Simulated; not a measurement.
# AlBH₂ (singlet): PBE, r2SCAN, B97M-V over a scan of the scale of all distances, cc-pVDZ

Aim: run AlBH₂ (singlet) with these functionals over a scan of the scale of all distances, and hold them against the top wave-function level at the same points.

Method: cc-pVDZ, all electrons in the functionals; program: unnamed code, Gaussian basis.

To be run: PBE, r2SCAN, B97M-V, at 0.872; 1.000; 1.099; 1.322; 1.503; 1.782; 2.018; 2.447.

13 further runs of the same task are left out: 1 for a mislabelled method, 10 that didn't finish, 2 set aside as unsound or not needed.

**1. The geometry**

The geometry derives from a PBE0/def2-TZVP stationary point (not a proven minimum). All distances are scaled together.

4 atoms, charge 0, spin multiplicity 1.

Atoms are counted from 1 here; the program's logs count them from 0.

Bond lengths: B1–Al2 2.240 Å, B1–H3 1.206 Å, B1–H4 1.206 Å. Angles: Al2–B1–H3 123.6°, Al2–B1–H4 123.6°, H3–B1–H4 112.9°.

No dispersion term is added; B97M-V holds VV10 nonlocal correlation.

The geometry shown and the zero of energy belong to the point 1.000. The yardstick, RCCSDT(Q), and other wave-function levels (R restricted, U unrestricted, valence and pair active spaces) come from earlier runs.

**2. PBE, 0.872**

in.yaml

```yaml
crystal:
  periodic: [false, false, false]
  atoms:
    - {symbol: B, position_ang: [0.000000, 0.000000, 1.294733]}
    - {symbol: Al, position_ang: [0.000000, 0.000000, -0.658940]}
    - {symbol: H, position_ang: [0.000000, 0.876343, 1.876039]}
    - {symbol: H, position_ang: [0.000000, -0.876343, 1.876039]}
basis:
  gaussian: {orbitals: cc-pVDZ}
magnetization: {spin_polarized: true, initial_magnetization: 0}
hamiltonian: {xc: {name: PBE}}
output: {orbitals: {seedname: orbitals}}
```

Run with:

```sh
$ dft run in.yaml --threads 1 --pin off --events-out ev --progress --plain --max-ram 2393MiB
```

Standard output, shortened:

```text
Functional definition: PBE
  name "PBE"
  cite "Perdew, Burke & Ernzerhof, Phys. Rev. Lett. 77, 3865 (1996) doi:10.1103/PhysRevLett.77.3865"
  parent pbe
[...]
523 factors; their error is unknown
[...]
mean field -7296.74172271 eV, -268.1503124003 hartree, gradient 6.4e-6 eV, S^2 0.857597; 16 other end points of the search recorded, 0 dependent functions left out
reference -7296.74175450 eV, -268.1503135686 hartree; 10, 10 occupied and 32, 32 virtual orbitals, 523 factors
Total energy: -7296.74175450 eV, -268.1503135686 hartree
```

Wall time 8 s (1 thread of Arm Neoverse V2, shared host).

From the report: ⟨S²⟩ of the determinant 0.858 (pure singlet: 0.00). The determinant is far from a pure spin state, so its energy mixes those of several spin states (harmless only where they are near-degenerate, as at dissociation).

**3. PBE, 1.000**

in.yaml

```yaml
crystal:
  periodic: [false, false, false]
  atoms:
    - {symbol: B, position_ang: [0.000000, 0.000000, 1.484785]}
    - {symbol: Al, position_ang: [0.000000, 0.000000, -0.755666]}
    - {symbol: H, position_ang: [0.000000, 1.004980, 2.151421]}
    - {symbol: H, position_ang: [0.000000, -1.004980, 2.151421]}
basis:
  gaussian: {orbitals: cc-pVDZ}
magnetization: {spin_polarized: true, initial_magnetization: 0}
hamiltonian: {xc: {name: PBE}}
output: {orbitals: {seedname: orbitals}}
```

Same command.

Standard output, shortened:

```text
Functional definition: PBE
  name "PBE"
  cite "Perdew, Burke & Ernzerhof, Phys. Rev. Lett. 77, 3865 (1996) doi:10.1103/PhysRevLett.77.3865"
  parent pbe
[...]
523 factors; their error is unknown
[...]
mean field -7297.81161991 eV, -268.1896303973 hartree, gradient 1.7e-5 eV, S^2 0.525528; 15 other end points of the search recorded, 0 dependent functions left out
reference -7297.81165190 eV, -268.1896315730 hartree; 10, 10 occupied and 32, 32 virtual orbitals, 523 factors
Total energy: -7297.81165190 eV, -268.1896315730 hartree
```

Run time: 6.5 s. Hardware: 1 thread of Arm Neoverse V2, shared host.

From the report: ⟨S²⟩ of the determinant 0.526 (pure singlet: 0.00). The determinant is far from a pure spin state, so its energy mixes those of several spin states (harmless only where they are near-degenerate, as at dissociation).

**4. PBE, 1.099**

in.yaml

```yaml
crystal:
  periodic: [false, false, false]
  atoms:
    - {symbol: B, position_ang: [0.000000, 0.000000, 1.631779]}
    - {symbol: Al, position_ang: [0.000000, 0.000000, -0.830477]}
    - {symbol: H, position_ang: [0.000000, 1.104473, 2.364412]}
    - {symbol: H, position_ang: [0.000000, -1.104473, 2.364412]}
basis:
  gaussian: {orbitals: cc-pVDZ}
magnetization: {spin_polarized: true, initial_magnetization: 0}
hamiltonian: {xc: {name: PBE}}
output: {orbitals: {seedname: orbitals}}
```

Same command.

Standard output, shortened:

```text
Functional definition: PBE
  name "PBE"
  cite "Perdew, Burke & Ernzerhof, Phys. Rev. Lett. 77, 3865 (1996) doi:10.1103/PhysRevLett.77.3865"
  parent pbe
[...]
523 factors; their error is unknown
[...]
mean field -7297.48180286 eV, -268.1775098441 hartree, gradient 1.1e-5 eV, S^2 0.224141; 15 other end points of the search recorded, 0 dependent functions left out
reference -7297.48183496 eV, -268.1775110241 hartree; 10, 10 occupied and 32, 32 virtual orbitals, 523 factors
Total energy: -7297.48183496 eV, -268.1775110241 hartree
```

It took 6 s on 1 thread of Arm Neoverse V2, shared host.

From the report: ⟨S²⟩ of the determinant 0.224 (pure singlet: 0.00).

From 1.000: +0.330 eV.

**5. PBE, 1.322**

in.yaml

```yaml
crystal:
  periodic: [false, false, false]
  atoms:
    - {symbol: B, position_ang: [0.000000, 0.000000, 1.962886]}
    - {symbol: Al, position_ang: [0.000000, 0.000000, -0.998990]}
    - {symbol: H, position_ang: [0.000000, 1.328584, 2.844179]}
    - {symbol: H, position_ang: [0.000000, -1.328584, 2.844179]}
basis:
  gaussian: {orbitals: cc-pVDZ}
magnetization: {spin_polarized: true, initial_magnetization: 0}
hamiltonian: {xc: {name: PBE}}
output: {orbitals: {seedname: orbitals}}
```

The command is unchanged.

Standard output, shortened:

```text
Functional definition: PBE
  name "PBE"
  cite "Perdew, Burke & Ernzerhof, Phys. Rev. Lett. 77, 3865 (1996) doi:10.1103/PhysRevLett.77.3865"
  parent pbe
[...]
523 factors; their error is unknown
[...]
mean field -7295.37063575 eV, -268.0999258841 hartree, gradient 1.2e-5 eV, S^2 0.000000; 9 other end points of the search recorded, 0 dependent functions left out
reference -7295.37066966 eV, -268.0999271301 hartree; 10, 10 occupied and 32, 32 virtual orbitals, 523 factors
Total energy: -7295.37066966 eV, -268.0999271301 hartree
```

Run time: 3.6 s. Hardware: 1 thread of Arm Neoverse V2, shared host.

From the report: ⟨S²⟩ of the determinant 0.000 (pure singlet: 0.00).

From 1.000: +2.441 eV.

**6. PBE, 1.503**

in.yaml

```yaml
crystal:
  periodic: [false, false, false]
  atoms:
    - {symbol: B, position_ang: [0.000000, 0.000000, 2.231632]}
    - {symbol: Al, position_ang: [0.000000, 0.000000, -1.135765]}
    - {symbol: H, position_ang: [0.000000, 1.510485, 3.233586]}
    - {symbol: H, position_ang: [0.000000, -1.510485, 3.233586]}
basis:
  gaussian: {orbitals: cc-pVDZ}
magnetization: {spin_polarized: true, initial_magnetization: 0}
hamiltonian: {xc: {name: PBE}}
output: {orbitals: {seedname: orbitals}}
```

Launched as before.

Standard output, shortened:

```text
Functional definition: PBE
  name "PBE"
  cite "Perdew, Burke & Ernzerhof, Phys. Rev. Lett. 77, 3865 (1996) doi:10.1103/PhysRevLett.77.3865"
  parent pbe
[...]
523 factors; their error is unknown
[...]
mean field -7293.39064578 eV, -268.0271625946 hartree, gradient 2.2e-6 eV, S^2 0.000000; 9 other end points of the search recorded, 0 dependent functions left out
reference -7293.39068266 eV, -268.0271639501 hartree; 10, 10 occupied and 32, 32 virtual orbitals, 523 factors
Total energy: -7293.39068266 eV, -268.0271639501 hartree
```

It took 3.7 s on 1 thread of Arm Neoverse V2, shared host.

From the report: ⟨S²⟩ of the determinant 0.000 (pure singlet: 0.00).

From 1.000: +4.421 eV.

**7. PBE, 1.782**

in.yaml

```yaml
crystal:
  periodic: [false, false, false]
  atoms:
    - {symbol: B, position_ang: [0.000000, 0.000000, 2.645888]}
    - {symbol: Al, position_ang: [0.000000, 0.000000, -1.346596]}
    - {symbol: H, position_ang: [0.000000, 1.790874, 3.833833]}
    - {symbol: H, position_ang: [0.000000, -1.790874, 3.833833]}
basis:
  gaussian: {orbitals: cc-pVDZ}
magnetization: {spin_polarized: true, initial_magnetization: 0}
hamiltonian: {xc: {name: PBE}}
output: {orbitals: {seedname: orbitals}}
```

Same command.

Standard output, shortened:

```text
Functional definition: PBE
  name "PBE"
  cite "Perdew, Burke & Ernzerhof, Phys. Rev. Lett. 77, 3865 (1996) doi:10.1103/PhysRevLett.77.3865"
  parent pbe
[...]
523 factors; their error is unknown
[...]
mean field -7290.93091505 eV, -267.9367691576 hartree, gradient 8.6e-6 eV, S^2 0.320804; 17 other end points of the search recorded, 0 dependent functions left out
reference -7290.93095692 eV, -267.9367706963 hartree; 10, 10 occupied and 32, 32 virtual orbitals, 523 factors
Total energy: -7290.93095692 eV, -267.9367706963 hartree
```

It took 9.5 s on 1 thread of Arm Neoverse V2, shared host.

From the report: ⟨S²⟩ of the determinant 0.321 (pure singlet: 0.00).

From 1.000: +6.881 eV.

**8. PBE, 2.018**

in.yaml

```yaml
crystal:
  periodic: [false, false, false]
  atoms:
    - {symbol: B, position_ang: [0.000000, 0.000000, 2.996297]}
    - {symbol: Al, position_ang: [0.000000, 0.000000, -1.524933]}
    - {symbol: H, position_ang: [0.000000, 2.028050, 4.341568]}
    - {symbol: H, position_ang: [0.000000, -2.028050, 4.341568]}
basis:
  gaussian: {orbitals: cc-pVDZ}
magnetization: {spin_polarized: true, initial_magnetization: 0}
hamiltonian: {xc: {name: PBE}}
output: {orbitals: {seedname: orbitals}}
```

Same command.

Standard output, shortened:

```text
Functional definition: PBE
  name "PBE"
  cite "Perdew, Burke & Ernzerhof, Phys. Rev. Lett. 77, 3865 (1996) doi:10.1103/PhysRevLett.77.3865"
  parent pbe
[...]
523 factors; their error is unknown
[...]
mean field -7289.64750033 eV, -267.8896045364 hartree, gradient 2.5e-6 eV, S^2 0.805184; 22 other end points of the search recorded, 0 dependent functions left out
reference -7289.64754656 eV, -267.8896062354 hartree; 10, 10 occupied and 32, 32 virtual orbitals, 523 factors
Total energy: -7289.64754656 eV, -267.8896062354 hartree
```

Wall time 11 s (1 thread of Arm Neoverse V2, shared host).

From the report: ⟨S²⟩ of the determinant 0.805 (pure singlet: 0.00). The determinant is far from a pure spin state, so its energy mixes those of several spin states (harmless only where they are near-degenerate, as at dissociation).

From 1.000: +8.164 eV.

**9. PBE, 2.447**

in.yaml

```yaml
crystal:
  periodic: [false, false, false]
  atoms:
    - {symbol: B, position_ang: [0.000000, 0.000000, 3.633270]}
    - {symbol: Al, position_ang: [0.000000, 0.000000, -1.849114]}
    - {symbol: H, position_ang: [0.000000, 2.459186, 5.264528]}
    - {symbol: H, position_ang: [0.000000, -2.459186, 5.264528]}
basis:
  gaussian: {orbitals: cc-pVDZ}
magnetization: {spin_polarized: true, initial_magnetization: 0}
hamiltonian: {xc: {name: PBE}}
output: {orbitals: {seedname: orbitals}}
```

Launched as before.

Standard output, shortened:

```text
Functional definition: PBE
  name "PBE"
  cite "Perdew, Burke & Ernzerhof, Phys. Rev. Lett. 77, 3865 (1996) doi:10.1103/PhysRevLett.77.3865"
  parent pbe
[...]
523 factors; their error is unknown
[...]
mean field -7288.50216503 eV, -267.8475142407 hartree, gradient 3.9e-6 eV, S^2 1.491304; 21 other end points of the search recorded, 0 dependent functions left out
reference -7288.50221949 eV, -267.8475162420 hartree; 10, 10 occupied and 32, 32 virtual orbitals, 523 factors
Total energy: -7288.50221949 eV, -267.8475162420 hartree
```

Run time: 13 s. Hardware: 1 thread of Arm Neoverse V2, shared host.

From the report: ⟨S²⟩ of the determinant 1.491 (pure singlet: 0.00). The determinant is far from a pure spin state, so its energy mixes those of several spin states (harmless only where they are near-degenerate, as at dissociation).

From 1.000: +9.309 eV.

**10. r2SCAN, 0.872**

in.yaml

```yaml
crystal:
  periodic: [false, false, false]
  atoms:
    - {symbol: B, position_ang: [0.000000, 0.000000, 1.294733]}
    - {symbol: Al, position_ang: [0.000000, 0.000000, -0.658940]}
    - {symbol: H, position_ang: [0.000000, 0.876343, 1.876039]}
    - {symbol: H, position_ang: [0.000000, -0.876343, 1.876039]}
basis:
  gaussian: {orbitals: cc-pVDZ}
magnetization: {spin_polarized: true, initial_magnetization: 0}
hamiltonian: {xc: {name: r2SCAN}}
```

The command is unchanged.

Standard output, shortened:

```text
Functional definition: r2SCAN
  name "r2SCAN"
  cite "Furness, Kaplan, Ning, Perdew & Sun, J. Phys. Chem. Lett. 11, 8208 (2020) doi:10.1021/acs.jpclett.0c02405"
  cite "Furness, Kaplan, Ning, Perdew & Sun, J. Phys. Chem. Lett. 11, 9248 (2020) doi:10.1021/acs.jpclett.0c03077"
  parent r2scan
[...]
523 factors; their error is unknown
[...]
mean field -7300.56119568 eV, -268.2906754430 hartree, gradient 1.4e-5 eV, S^2 0.916706; 16 other end points of the search recorded, 0 dependent functions left out
reference -7300.56120797 eV, -268.2906758949 hartree; 10, 10 occupied and 32, 32 virtual orbitals, 523 factors
Total energy: -7300.56120797 eV, -268.2906758949 hartree
```

Run time: 20 s. Hardware: 1 thread of Arm Neoverse V2, shared host.

From the report: ⟨S²⟩ of the determinant 0.917 (pure singlet: 0.00). The determinant is far from a pure spin state, so its energy mixes those of several spin states (harmless only where they are near-degenerate, as at dissociation).

**11. r2SCAN, 1.000**

in.yaml

```yaml
crystal:
  periodic: [false, false, false]
  atoms:
    - {symbol: B, position_ang: [0.000000, 0.000000, 1.484785]}
    - {symbol: Al, position_ang: [0.000000, 0.000000, -0.755666]}
    - {symbol: H, position_ang: [0.000000, 1.004980, 2.151421]}
    - {symbol: H, position_ang: [0.000000, -1.004980, 2.151421]}
basis:
  gaussian: {orbitals: cc-pVDZ}
magnetization: {spin_polarized: true, initial_magnetization: 0}
hamiltonian: {xc: {name: r2SCAN}}
```

The command is unchanged.

Standard output, shortened:

```text
Functional definition: r2SCAN
  name "r2SCAN"
  cite "Furness, Kaplan, Ning, Perdew & Sun, J. Phys. Chem. Lett. 11, 8208 (2020) doi:10.1021/acs.jpclett.0c02405"
  cite "Furness, Kaplan, Ning, Perdew & Sun, J. Phys. Chem. Lett. 11, 9248 (2020) doi:10.1021/acs.jpclett.0c03077"
  parent r2scan
[...]
523 factors; their error is unknown
[...]
mean field -7301.52188393 eV, -268.3259800851 hartree, gradient 2.9e-5 eV, S^2 0.691495; 13 other end points of the search recorded, 0 dependent functions left out
reference -7301.52189628 eV, -268.3259805391 hartree; 10, 10 occupied and 32, 32 virtual orbitals, 523 factors
Total energy: -7301.52189628 eV, -268.3259805391 hartree
```

It took 17 s on 1 thread of Arm Neoverse V2, shared host.

From the report: ⟨S²⟩ of the determinant 0.691 (pure singlet: 0.00). The determinant is far from a pure spin state, so its energy mixes those of several spin states (harmless only where they are near-degenerate, as at dissociation).

**12. r2SCAN, 1.099**

in.yaml

```yaml
crystal:
  periodic: [false, false, false]
  atoms:
    - {symbol: B, position_ang: [0.000000, 0.000000, 1.631779]}
    - {symbol: Al, position_ang: [0.000000, 0.000000, -0.830477]}
    - {symbol: H, position_ang: [0.000000, 1.104473, 2.364412]}
    - {symbol: H, position_ang: [0.000000, -1.104473, 2.364412]}
basis:
  gaussian: {orbitals: cc-pVDZ}
magnetization: {spin_polarized: true, initial_magnetization: 0}
hamiltonian: {xc: {name: r2SCAN}}
output: {forces: true}
```

Same command.

Standard output:

```text
Functional definition: r2SCAN
  name "r2SCAN"
  cite "Furness, Kaplan, Ning, Perdew & Sun, J. Phys. Chem. Lett. 11, 8208 (2020) doi:10.1021/acs.jpclett.0c02405"
  cite "Furness, Kaplan, Ning, Perdew & Sun, J. Phys. Chem. Lett. 11, 9248 (2020) doi:10.1021/acs.jpclett.0c03077"
  parent r2scan
  parameter k0 = 0.174
  parameter k1 = 0.065
  parameter a1 = 4.9479
  exchange = r2scan_x(k0 = k0, k1 = k1, a1 = a1)
  correlation = r2scan_c
523 factors; their error is unknown
mean field evaluation 1: about -7299.7303 eV, gradient 1.1e1 eV
mean field evaluation 2: about -7298.8466 eV, gradient 1.4e1 eV
mean field evaluation 4: about -7301.0425 eV, gradient 2.3e-1 eV
mean field evaluation 8: about -7301.0090 eV, gradient 7.2e-4 eV
mean field evaluation 16: about -7301.0481 eV, gradient 2.9e-1 eV
mean field evaluation 32: about -7301.0090 eV, gradient 6.5e-4 eV
mean field -7301.08433973 eV, -268.3099006323 hartree, gradient 1.8e-5 eV, S^2 0.495593; 8 other end points of the search recorded, 0 dependent functions left out
the calculation of the forces begins
reference -7301.08435209 eV, -268.3099010866 hartree; 10, 10 occupied and 32, 32 virtual orbitals, 523 factors
Total energy: -7301.08435209 eV, -268.3099010866 hartree
Atom 0 at     0.000000     0.000000     1.631779 Å, force    -0.000000    -0.000000     0.967253 eV/Å
Atom 1 at     0.000000     0.000000    -0.830477 Å, force     0.000000     0.000000     1.288538 eV/Å
Atom 2 at     0.000000     1.104473     2.364412 Å, force    -0.000000    -1.487624    -1.127895 eV/Å
Atom 3 at     0.000000    -1.104473     2.364412 Å, force    -0.000000     1.487624    -1.127895 eV/Å
Dipole moment:    -0.000001    -0.000000    -0.240052 e Å
```

It took 9.5 s on 1 thread of Arm Neoverse V2, shared host.

From the report: ⟨S²⟩ of the determinant 0.496 (pure singlet: 0.00).

From 1.000: +0.438 eV.

(Continued in part 2 of 3.)
